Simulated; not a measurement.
Computed properties of InS

InS:
```xyz
8
Lattice="4.8765 0.0000 0.0000 0.0000 10.6878 0.0000 0.0000 0.0000 4.0001" Properties=species:S:1:pos:R:3 pbc="T T T"
In     1.8468     6.6319     2.0001
In     3.0298     4.0559     2.0001
In     4.2850     9.3998     0.0000
In     0.5915     1.2880     0.0000
S      2.7038     9.0281     2.0001
S      2.1727     1.6597     2.0001
S      0.2655     7.0036     0.0000
S      4.6110     3.6842     0.0000
```

Space group Pnnm (No. 58); conventional cell a = 4.8765 Å, b = 10.6878 Å, c = 4.0001 Å, α = β = γ = 90.00°.

Method: PBE (plane waves, PAW). Geometry: relaxed at this level of theory. Other levels are named where they apply.

### Cell and energy

```
Item                                                           Value
-----------------------------------------------------  -------------
Volume per atom                                             26.06 Å³
Density                                                   4.68 g/cm³
Formation energy from the elements (no fitted shifts)  -515 meV/atom
```

### Electronic structure

```
Quantity                                                                                                                                                           Result
----------------------------------------  -------------------------------------------------------------------------------------------------------------------------------
Band gap                                                                                                                                               1.49 eV (indirect)
Valence-band maximum                                             on the Γ–X line, 67 % of the way from Γ (k = 0.336, 0.000, 0.000 in fractions of the reciprocal vectors)
Conduction-band minimum                   on the Y–Γ line, 44 % of the way from Y (k = 0.000, 0.281, 0.000 in fractions of the reciprocal vectors) (2 equivalent valleys)
Smallest direct gap on the standard path                                                                                                                          1.68 eV
```

Measured values beside these (the calculation is for a static lattice, so differences also hold thermal and zero-point effects unless the basis says static lattice):

```tsv
quantity	measured	PBE	basis and source
gap (eV)	2.09	1.49 (no spin–orbit coupling)	optical gap; room temperature; as given in Pallavi Kushwaha, Anuradha Patra, E. Anjali et al., Optical Materials (2013), arXiv:1309.7485
```

The first step of the workflow began from a Materials Project structure, measured or hypothetical; the Crystallography Open Database files this formula in space group No. 58, but the cells were not matched. Whether it is the stable phase at ambient conditions was not checked. The PBE relaxation kept the symmetry of its start; its stability against distortions is not shown here. The references are the lowest solids computed at this level, not always the standard phases. Scalar-relativistic: spin–orbit coupling is off unless named, which matters more the heavier the elements.

Potentials: the later of the program's two PAW sets.
